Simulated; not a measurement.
In PBEsol (plane waves, PAW), K₂S in the anti-fluorite structure (Fm-3m) relaxes to a = 7.336 Å. K has 4 nearest neighbours from 3.18 Å (tetrahedral); S has 8 nearest neighbours from 3.18 Å (cubic). Its formation energy from the elements is -1.08 eV/atom, with no fitted shifts.

It is gapped at this level: 2.35 eV (indirect). The valence maximum lies at X and the conduction minimum at Γ. The screened hybrid HSE06 puts the gap at 3.39 eV. The electron mass is 0.35 mₑ (isotropic).

The bulk modulus is 20.0 GPa. The relaxed-ion elastic constants in GPa are C11 = 36.1, C12 = 12.0, C44 = 9.0. The elastic constants imply a Debye temperature near 241 K. Perturbation theory gives ε∞ = 3.16. Born charges are K +0.97, S -1.93 e.

Measured, for comparison: a (Å) 7.391 [temperature not stated; as given in Syrotyuk, Shved, Condensed Matter Physics (2015), arXiv:1510.06546] against 7.336; ΔH_f (eV/atom) -1.31 [room temperature; 298 K; as given in Yubo Zhang, Daniil A. Kitchaev, Julia Yang et al., npj Computational Materials (2018), doi:10.1038/s41524-018-0065-z] against -1.08. The calculation is for a static lattice.

Symmetry was held in the PBEsol relaxation. The references are the lowest solids computed at this level, not always the standard phases.

Potentials: the later of the program's two PAW sets.
